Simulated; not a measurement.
According to DFT-r²SCAN+D4 with PAW potentials, Bi2Te3 in the trigonal phase (R-3m; Bi on 6c, Te on 6c, Te on 3a) relaxes to a = 4.402 Å, c = 31.602 Å. Bi has 6 nearest neighbours from 3.06 Å (octahedral); Te on 6c has 3 nearest neighbours from 3.06 Å (trigonal pyramidal); Te on 3a has 6 nearest neighbours from 3.26 Å (octahedral). Against the elements it lies at -0.27 eV/atom, with no fitted shifts.

The Kohn–Sham gap is 0.74 eV (direct). The valence maximum lies at Γ and the conduction minimum at Γ. HSE06 on the same cell gives 0.89 eV. Gap from r²SCAN+D4 with spin–orbit coupling: about 0.12 eV on the mesh and path. The electron mass is 0.092, 0.092, 0.50 mₑ (principal values). The hole mass is 0.15, 0.15, 0.49 mₑ (principal values).

An equation-of-state fit gives a bulk modulus of 23.4 GPa. The relaxed-ion elastic constants in GPa are C11 = 68.0, C12 = 18.1, C13 = 16.7, C14 = -9.1, C33 = 28.8, C44 = 17.5. The elastic constants imply a Debye temperature near 153 K. Bader charges are Bi +0.78, Te -0.68 to -0.44 e.

Measured, for comparison: a (Å) 4.386 [temperature not stated; as given in Xin Luo, Michael B. Sullivan, Su Ying Quek, Physical Review B (2012), arXiv:1308.1523] against 4.402; c (Å) 30.497 [temperature not stated; as given in Xin Luo, Michael B. Sullivan, Su Ying Quek, Physical Review B (2012), arXiv:1308.1523] against 31.602; B₀ (GPa) 37.0 [temperature not stated; sources disagree; as given in Cormac Toher, Corey Oses, Jose J. Plata et al., Physical Review Materials (2017), arXiv:1611.05714] against 23.4. The calculation is for a static lattice.

The r²SCAN+D4 relaxation kept the symmetry of its start. The references are the lowest solids computed at this level, not always the standard phases. Spin–orbit coupling is left out wherever it is not named.

Potentials: the earlier of the program's two PAW sets. The files were generated under PBE; for other functionals the program regenerates the frozen cores, and for LDA and PBEsol the local potential too.
